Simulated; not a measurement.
Lattice thermal conductivity (direction average) of ZnS in the zinc blende structure from a three-phonon Boltzmann calculation with natural isotopes, PBE; third-order constants from a 54-atom supercell out to 5.0 Å, harmonic mesh 6×6×6, k mesh 6×6×6, scattering mesh 17×17×17. Another polymorph of this substance is known too; which is more stable was not tested here. Dynamical quadrupoles are not included, which affects long acoustic waves in this non-centrosymmetric crystal.

```
T (K)  κ (W/m/K)
-----  ---------
200         56.5
250         44.2
300         36.6
400         27.5
500         22.2
600         18.6
800            ?
```

### Question
Fit a power law y = A x^b to κ (y) against T (x) over the rows shown, predict the withheld row, and say how far to trust it.

### Answer
With u = ln x and v = ln y, the means are 5.854 and 3.460, Σ(u−ū)(v−v̄) = -0.8907 and Σ(u−ū)² = 0.8856, so the slope is -1.01 and the intercept 9.348. The largest residual of the fit is 0.83. At x = 800 it predicts 13.8; the computed value is 14.2, so the extrapolation misses by -0.4 (-2.8 %). The form of the fit is imposed, not derived, and one withheld row is a single test of it.

Computed at 300 K against measurement: lattice thermal conductivity 37 computed, 27 measured W/(m K) (+36 %; Cormac Toher, Corey Oses, Jose J. Plata et al., Physical Review Materials (2017), arXiv:1611.05714).  

Four-phonon, boundary and defect scattering are left out; adding them would lower the computed value.

The crystal is held in this phase throughout; melting and phase transitions are not modelled.
